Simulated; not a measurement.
For chalcopyrite ZnSiP₂, PBE-D4 (plane waves, PAW) gives:

```
Item                                  Result
------------------------------  ------------
equilibrium lattice constant a       5.355 Å
lattice parameter c                 10.422 Å
cohesive energy                 3.84 eV/atom
band gap                             1.28 eV
```

Task: What does HSE06 (PAW) give for the same quantities?

Result: 
- lattice constant a: 5.402 Å (grows by 0.9 %)
- lattice parameter c: 10.466 Å (grows by 0.4 %)
- cohesive energy: 3.50 eV/atom (shrinks by 0.34 eV/atom)
- band gap: 2.01 eV (rises by 0.73 eV)

For comparison: lattice constant a 5.399 Å (measured, 293 K, not corrected to a static lattice; as tabulated in Martinez et al. (2015), arXiv:1506.05371); lattice parameter c 10.450 Å (measured, 293 K, not corrected to a static lattice; as tabulated in Martinez et al. (2015), arXiv:1506.05371); band gap 2.1 eV (measured, temperature not stated, no zero-point or thermal correction, single crystal, optical, sources range from 2.07 to 2.30; as tabulated in Martinez et al. (2015), arXiv:1506.05371).

Changes are worked out from the printed values.

Unless a cell is named, each level is at its own relaxed cell (PBE-D4 18.68, HSE06 19.09 Å³/atom).

Density-functional gaps are differences of (generalised) Kohn–Sham levels.

The program's density-functional and Hartree–Fock values are scalar-relativistic unless marked +SOC, with PAW data made under PBE.

The program is a first-principles code.
